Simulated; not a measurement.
# SiH₂ (triplet): one geometry, many settings at angle H2–Si1–H3 = 180.0°

What do other methods and options give for SiH₂ (triplet) at this geometry, and how long do they take?

Computed with an electronic-structure code, Gaussian basis. Level: the settings change from run to run.

10 further runs of the same task are left out: 1 for a mislabelled method, 5 that didn't finish, 4 set aside as unsound or not needed.

### Step 1. The geometry

The geometry derives from a PBE0/def2-TZVP stationary point (not a proven minimum). One angle is set to the value named; bond lengths are kept.

3 atoms, charge 0, spin multiplicity 3.

Atoms are counted from 1 here; the program's logs count them from 0.

Bond lengths: Si1–H2 1.486 Å, Si1–H3 1.486 Å. Angles: H2–Si1–H3 180.0°.

### Step 2. BCCD(T) on UHF/6-31G

Input file in.yaml:

```yaml
crystal:
  periodic: [false, false, false]
  atoms:
    - {symbol: Si, position_ang: [0.000000, 0.000000, 0.000000]}
    - {symbol: H, position_ang: [0.000000, 0.000000, -1.486027]}
    - {symbol: H, position_ang: [0.000000, 0.000000, 1.486027]}
basis:
  gaussian: {orbitals: 6-31G}
magnetization: {spin_polarized: true, initial_magnetization: 2}
correlation: {method: bccd_t, electrons: outside_noble_gas, diis_vectors: 4}
```

Launch:

```bash
dft run in.yaml --threads 1 --pin off --events-out ev --progress --plain --max-ram 2393MiB
```

Log, cut to the lines that bear on the results:

```text
Functional definition: HF
  name "HF"
  cite "Fock, Z. Phys. 61, 126 (1930) doi:10.1007/BF01340294"
  parent pbe
[...]
204 factors; integrals over basis functions are off by at most 1.9e-4 eV
[...]
mean field -7889.44161010 eV, -289.9316315157 hartree, gradient 3.1e-6 eV, S^2 2.081726; 1 other end points of the search recorded, 0 dependent functions left out
determinant -7889.44161010 eV, -289.9316315157 hartree, with singles and doubles -7890.90014708 eV, -289.9852317608 hartree
determinant -7887.35527765 eV, -289.8549602121 hartree, with singles and doubles -7888.67779208 eV, -289.9035617210 hartree
5 core orbitals not correlated: weight in the atoms' cores, before any rotation towards them, 1.000 or more for the frozen orbitals, at most 0.000 for the correlated occupied ones
reference -7889.44161010 eV, -289.9316315157 hartree; 4, 2 occupied and 8, 10 virtual orbitals, 204 factors
second order -0.93019468 eV of doubles, -0.00000000 eV of singles
cycle   1  -1.46026792 eV  change   -1.7e-3 eV  update   2.8e-3
[...]
cycle   7  -1.45894184 eV  change   -3.0e-6 eV  update   5.3e-6
perturbative correction -0.01270775 eV, -0.0004670013 hartree
Total energy: -7890.91325969 eV, -289.9857136406 hartree
```

Wall time 0.45 s (1 thread of Arm Neoverse V1, shared host).

From the report: ⟨S²⟩ of the determinant 2.082 (pure triplet: 2.00); correlation -1.4716 eV; largest double amplitude 0.10.

### Step 3. BCCD(T) on ROHF/pcseg-2

Input file in.yaml:

```yaml
crystal:
  periodic: [false, false, false]
  atoms:
    - {symbol: Si, position_ang: [0.000000, 0.000000, 0.000000]}
    - {symbol: H, position_ang: [0.000000, 0.000000, -1.486027]}
    - {symbol: H, position_ang: [0.000000, 0.000000, 1.486027]}
basis:
  gaussian: {orbitals: pcseg-2}
magnetization: {spin_polarized: false, initial_magnetization: 2}
correlation: {method: bccd_t, electrons: valence}
scf: {lower_state_search: off}
```

Launched as before.

Log, cut to the lines that bear on the results:

```text
Functional definition: HF
  name "HF"
  cite "Fock, Z. Phys. 61, 126 (1930) doi:10.1007/BF01340294"
  parent pbe
[...]
370 factors; integrals over basis functions are off by at most 8.7e-4 eV
[...]
mean field -7890.13848764 eV, -289.9572412928 hartree, gradient 1.0e-6 eV, S^2 2.000000; 0 other end points of the search recorded, 0 dependent functions left out
5 core orbitals not correlated: weight in the atoms' cores, before any rotation towards them, 1.000 or more for the frozen orbitals, at most 0.000 for the correlated occupied ones
reference -7890.13848764 eV, -289.9572412928 hartree; 4, 2 occupied and 53, 55 virtual orbitals, 370 factors
second order -2.60710808 eV of doubles, -0.13580700 eV of singles
cycle   1  -3.20818126 eV  change   -4.6e-1 eV  update   5.9e-2
[...]
cycle   9  -3.37167210 eV  change   -1.1e-7 eV  update   7.2e-6
perturbative correction -0.09367951 eV, -0.0034426587 hartree
Total energy: -7893.60383926 eV, -290.0845906160 hartree
Checks for a lower state left out: stability, starts, cluster_reference, orbital_swaps, neighbouring_geometries, increment
```

It took 1.3 s on 1 thread of Arm Neoverse V1, shared host.

From the report: correlation -3.4654 eV; largest double amplitude 0.08.

### Step 4. NEVPT4(SD)(4,8)/cc-pVDZ

Changes to in.yaml since step 3:

```diff
@@ -7,5 +7,4 @@
 basis:
-  gaussian: {orbitals: pcseg-2}
+  gaussian: {orbitals: cc-pVDZ}
 magnetization: {spin_polarized: false, initial_magnetization: 2}
-correlation: {method: bccd_t, electrons: valence}
-scf: {lower_state_search: off}
+correlation: {method: fic_nevpt4_sd, electrons: outside_noble_gas, active_space: {window: {electrons: 4, orbitals: 8}, states: [{multiplicity: 3, weights: [0.5, 1]}]}}
```

Launched as before.

Log:

```text
Functional definition: HF
  name "HF"
  cite "Fock, Z. Phys. 61, 126 (1930) doi:10.1007/BF01340294"
  parent pbe
  exchange = exact_x
  correlation = 0
489 factors; integrals over basis functions are off by at most 1.7e-7 eV
mean field evaluation 1: about -7889.6358 eV, gradient 7.6e0 eV
mean field evaluation 2: about -7889.6361 eV, gradient 7.6e0 eV
mean field evaluation 4: about -7890.0385 eV, gradient 3.5e-1 eV
mean field evaluation 8: about -7890.0392 eV, gradient 1.2e-5 eV
mean field evaluation 16: about -7890.0385 eV, gradient 5.1e-2 eV
mean field -7890.03921513 eV, -289.9535930953 hartree, gradient 2.5e-6 eV, S^2 2.000000; 2 other end points of the search recorded, 0 dependent functions left out
reference -7890.03921513 eV, -289.9535930953 hartree; 9, 7 occupied and 19, 21 virtual orbitals, 489 factors
state -7891.16965592 eV, -289.9951360281 hartree
state -7889.64346988 eV, -289.9390497257 hartree
state -7891.16965592 eV, -289.9951360281 hartree; corrected -7893.10042633 eV, -290.0660905321 hartree
state -7889.64346988 eV, -289.9390497257 hartree; corrected -7891.46351550 eV, -290.0059351686 hartree
Total energy: -7892.00915244 eV, -290.0259869564 hartree
```

Wall time 4 s (1 thread of Arm Neoverse V1, shared host).

From the report: 400 determinants; active occupations (of the averaged states) 1.95, 1.00, 0.68, 0.35, 0.01, 0.01, 0.01, 0.01.

### Step 5. MRCISD+Q(relaxed)(2,3)/def2-mTZVP

Input file in.yaml:

```yaml
crystal:
  periodic: [false, false, false]
  atoms:
    - {symbol: Si, position_ang: [0.000000, 0.000000, 0.000000]}
    - {symbol: H, position_ang: [0.000000, 0.000000, -1.486027]}
    - {symbol: H, position_ang: [0.000000, 0.000000, 1.486027]}
basis:
  gaussian: {orbitals: def2-mTZVP}
magnetization: {spin_polarized: false, initial_magnetization: 2}
hamiltonian: {pseudopotentials: {relativity: scalar}}
correlation: {method: fic_mrcisd_q_relaxed, electrons: outside_noble_gas, active_space: {window: {electrons: 2, orbitals: 3}}}
scf: {lower_state_search: light}
```

Launched as before.

Log, cut to the lines that bear on the results:

```text
Functional definition: HF
  name "HF"
  cite "Fock, Z. Phys. 61, 126 (1930) doi:10.1007/BF01340294"
  parent pbe
[...]
255 factors; integrals over basis functions are off by at most 7.7e-4 eV
[...]
mean field -7904.73738049 eV, -290.4937407094 hartree, gradient 5.0e-6 eV, S^2 2.000000; 2 other end points of the search recorded, 0 dependent functions left out
reference -7904.73738049 eV, -290.4937407094 hartree; 9, 7 occupied and 19, 21 virtual orbitals, 255 factors
state -7904.73738049 eV, -290.4937407094 hartree
contracted CI cycle   1: correlation 0.00000000 eV, 0.0000000000 hartree, residual 1.06e1 eV
contracted CI cycle   2: correlation -2.30734623 eV, -0.0847934099 hartree, residual 2.16e0 eV
contracted CI cycle   3: correlation -2.42485594 eV, -0.0891118123 hartree, residual 5.52e-1 eV
contracted CI cycle   4: correlation -2.43228279 eV, -0.0893847440 hartree, residual 1.46e-1 eV
contracted CI cycle   5: correlation -2.43266136 eV, -0.0893986560 hartree, residual 5.33e-2 eV
contracted CI cycle   6: correlation -2.43272171 eV, -0.0894008737 hartree, residual 2.36e-2 eV
contracted CI cycle   7: correlation -2.43273061 eV, -0.0894012011 hartree, residual 6.02e-3 eV
contracted CI cycle   8: correlation -2.43273112 eV, -0.0894012198 hartree, residual 1.26e-3 eV
contracted CI cycle   9: correlation -2.43273115 eV, -0.0894012207 hartree, residual 2.80e-4 eV
state -7904.73738049 eV, -290.4937407094 hartree; corrected -7907.36005156 eV, -290.5901220935 hartree
WARN: 1 active orbitals are nearly empty or full. The corrections depend on them more than the energy does, and are more stable in an active space without them
Total energy: -7907.36005156 eV, -290.5901220935 hartree
Relativity: scalar
```

It took 0.51 s on 1 thread of Arm Neoverse V1, shared host.

From the report: 2 determinants; active occupations 1.00, 1.00, 0.00. The report marks this result as in doubt.

### Step 6. CCSDT(Q)/B/cc-pVDZ

Input file in.yaml:

```yaml
crystal:
  periodic: [false, false, false]
  atoms:
    - {symbol: Si, position_ang: [0.000000, 0.000000, 0.000000]}
    - {symbol: H, position_ang: [0.000000, 0.000000, -1.486027]}
    - {symbol: H, position_ang: [0.000000, 0.000000, 1.486027]}
basis:
  gaussian: {orbitals: cc-pVDZ}
magnetization: {spin_polarized: true, initial_magnetization: 2}
hamiltonian: {xc: {name: PBE0}}
correlation: {method: ccsdt_q_b, electrons: valence}
```

Launched as before.

Log, cut to the lines that bear on the results:

```text
Functional definition: PBE0
  name "PBE0"
  cite "Adamo & Barone, J. Chem. Phys. 110, 6158 (1999) doi:10.1063/1.478522"
  cite "Perdew, Burke & Ernzerhof, Phys. Rev. Lett. 77, 3865 (1996) doi:10.1103/PhysRevLett.77.3865"
  parent pbe
[...]
489 factors; integrals over basis functions are off by at most 1.7e-7 eV
[...]
mean field -7902.72666307 eV, -290.4198482074 hartree, gradient 8.6e-7 eV, S^2 2.023644; 0 other end points of the search recorded, 0 dependent functions left out
5 core orbitals not correlated: weight in the atoms' cores, before any rotation towards them, 1.000 or more for the frozen orbitals, at most 0.000 for the correlated occupied ones
reference -7890.22117371 eV, -289.9602799499 hartree; 4, 2 occupied and 19, 21 virtual orbitals, 489 factors
second order -2.20375556 eV of doubles, -0.07335230 eV of singles
cycle   1  -2.68449553 eV  change   -4.1e-1 eV  update   5.5e-2
[...]
cycle  13  -2.94346274 eV  change    1.5e-7 eV  update   2.2e-7
perturbative correction -0.00225309 eV, -0.0000827996 hartree
Total energy: -7893.16688954 eV, -290.0685330101 hartree
```

It took 3 s on 1 thread of Arm Neoverse V1, shared host.

From the report: ⟨S²⟩ of the determinant 2.024 (pure triplet: 2.00); correlation -2.9457 eV; T1 0.008; largest double amplitude 0.10. The orbitals are Kohn-Sham ones, so correlation energy and T1 don't compare with those on Hartree-Fock orbitals.

### Step 7. All runs side by side

Where basis and cores are those of an earlier FCI/cc-pVDZ run (-7893.2029 eV), and the state is the same kind, the miss against it is given. † marks a result that the program doubts.

```csv
level,correlated,functions,energy (eV),from FCI (meV),time
BCCD(T) on UHF/6-31G,outside noble gas,17,-7890.9133,,0.45 s
BCCD(T) on ROHF/pcseg-2,valence,62,-7893.6038,,1.3 s
"NEVPT4(SD)(4,8)/cc-pVDZ (mean of several states)",outside noble gas,28,-7892.0092,,4 s
"MRCISD+Q(relaxed)(2,3)/def2-mTZVP (relativity set) †",outside noble gas,28,-7907.3601,,0.51 s
CCSDT(Q)/B/cc-pVDZ (on PBE0 orbitals),valence,28,-7893.1669,36.0,3 s
```

### Step 8. What came out

| quantity | value |
| --- | --- |
| runs | 5 |
| quickest | BCCD(T) on UHF/6-31G, 0.45 s |
| slowest | NEVPT4(SD)(4,8)/cc-pVDZ (mean of several states), 4 s |

What this shows: Total energies in different bases, with other cores or another treatment of relativity can't be set against each other. NEVPT4(SD)(4,8)/cc-pVDZ (mean of several states) took 9 times as long as BCCD(T) on UHF/6-31G; the jobs differ in more than the method. Cores frozen from Kohn-Sham orbitals shift the total energy.
